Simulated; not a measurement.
**Question.** HfO2 in space group P2_1/c (No. 14; Hf on 4e, O on 4e, O on 4e) is relaxed with the unnamed program at the r²SCAN level (PAW). What lattice parameters of the conventional cell result?

**Answer.** a = 5.115 Å, b = 5.181 Å, c = 5.298 Å, β = 99.5°.

**Question.** Give the free coordinates with the occupied sites.

**Answer.** In one choice of origin and axes:

```json
[
 {"atom": "Hf", "site": "4e", "symmetry": "1", "x": "0.2762", "y": "0.0419", "z": "0.2083"},
 {"atom": "O", "site": "4e", "symmetry": "1", "x": "0.5519", "y": "0.2575", "z": "0.0217"},
 {"atom": "O", "site": "4e", "symmetry": "1", "x": "0.0696", "y": "0.3328", "z": "0.3449"}
]
```

**Question.** Is it a metal or does it have a gap at this level?

**Answer.** A gap of 4.60 eV, indirect.

Measured, for comparison: gap (eV) 5.70 [temperature not stated; as given in Kamal Choudhary, Qin Zhang, Andrew C.E. Reid et al., Scientific Data (2018), arXiv:1804.01032] against 4.60 (no spin–orbit coupling). The calculation is for a static lattice.

The r²SCAN relaxation kept the symmetry of its start. The run is not spin-polarised. Scalar-relativistic: spin–orbit coupling is off unless named, which matters more the heavier the elements.

Potentials: the earlier of the program's two PAW sets. The files were generated under PBE; for other functionals the program regenerates the frozen cores, and for LDA and PBEsol the local potential too.
